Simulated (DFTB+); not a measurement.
# C3H9N (isopropylamine) at DFTB2

Wanted: the polarisability of C3H9N (isopropylamine). 

The results are computed with DFTB+ 25.1.

9 further runs of the same task are left out: 9 set aside as unsound or not needed.

### 1 The molecule

C3H9N has 13 atoms, charge 0, and is taken as a singlet. SMILES: `CC(C)N`. Geometry: relaxed at PBE0-D4/def2-TZVP. This is one conformer, not always the lowest.

Bond lengths: C1–C2 1.517 Å, C2–C3 1.517 Å, C2–N4 1.458 Å, C1–H5 1.094 Å, C1–H6 1.093 Å, C1–H7 1.092 Å, C2–H8 1.104 Å, C3–H9 1.092 Å, C3–H10 1.094 Å, C3–H11 1.093 Å, N4–H12 1.013 Å, N4–H13 1.013 Å. Some angles: C1–C2–C3 111.4°, C1–C2–N4 108.8°, C3–C2–N4 108.8°, C1–C2–H8 107.8°, C3–C2–H8 107.8°, N4–C2–H8 112.1°, C2–C1–H5 111.2°, C2–C1–H6 110.1°, C2–C1–H7 111.0°, C2–C3–H9 111.0°.

### 2 The response to a field at DFTB2

Input file mol.xyz:

```xyz
13

C     -0.808970     0.917400    -0.657490
C     -0.090520    -0.317160    -0.145730
C      1.385750    -0.046450     0.076830
N     -0.691450    -0.720900     1.120380
H     -1.872140     0.717090    -0.818870
H     -0.724830     1.729180     0.069540
H     -0.384680     1.251250    -1.607130
H     -0.177520    -1.102390    -0.916380
H      1.871400     0.260680    -0.852210
H      1.900180    -0.939620     0.443030
H      1.514500     0.745560     0.818970
H     -1.673900    -0.934120     0.995960
H     -0.247830    -1.560520     1.473090
```

Input file dftb_in.hsd:

```
# DFTB2 finite-field polarizability
Geometry = xyzFormat {
  <<< "mol.xyz"
}

Hamiltonian = DFTB {
  SCC = Yes
  SlaterKosterFiles = Type2FileNames {
    Prefix = "slakos/"
    Separator = ""
    Suffix = ".spl"
    LowerCaseTypeName = Yes
  }
  MaxAngularMomentum {
    C = "p"
    N = "p"
    H = "s"
  }
  SCCTolerance = 1e-09
  Filling = Fermi {
    Temperature [Kelvin] = 300
  }
}

Analysis {
  Polarisability {
    Static = Yes
  }
}

Options {
  WriteResultsTag = Yes
}

InputVersion = 25.1
```

Started as:

```
$ dftb+ > dftb.out
```

What values should one expect? Wanted: total energy; dipole moment; HOMO energy; LUMO energy; HOMO–LUMO gap; mean static polarisability.

Computed results:

Level: DFTB2.

| quantity | value |
| --- | --- |
| total energy | -10.91148 Eh |
| dipole moment | 0.59 D |
| HOMO energy | -5.70 eV |
| LUMO energy | 7.62 eV |
| HOMO–LUMO gap | 13.33 eV |
| mean static polarisability | 27.2 bohr³ |

In words: The dipole comes from point charges on the atoms alone, without atomic dipoles, so it is partial. Mulliken charges run from -0.39 on N4 to +0.16 on H12. Experiment gives 52.4 bohr³ for the mean polarisability (NIST CCCBDB), so the computed value is 25.3 bohr³ (48 %) too low.

**Sources of the measured values.**

NIST CCCBDB quotes, for the gas: mean polarisability 52.43 bohr³.

The DFTB+ run behind this (13 atoms in its input) needed 0.08 s (wall time) on one thread of Intel Xeon Platinum 8488C (Sapphire Rapids). The host was shared with other jobs, which can slow a run.
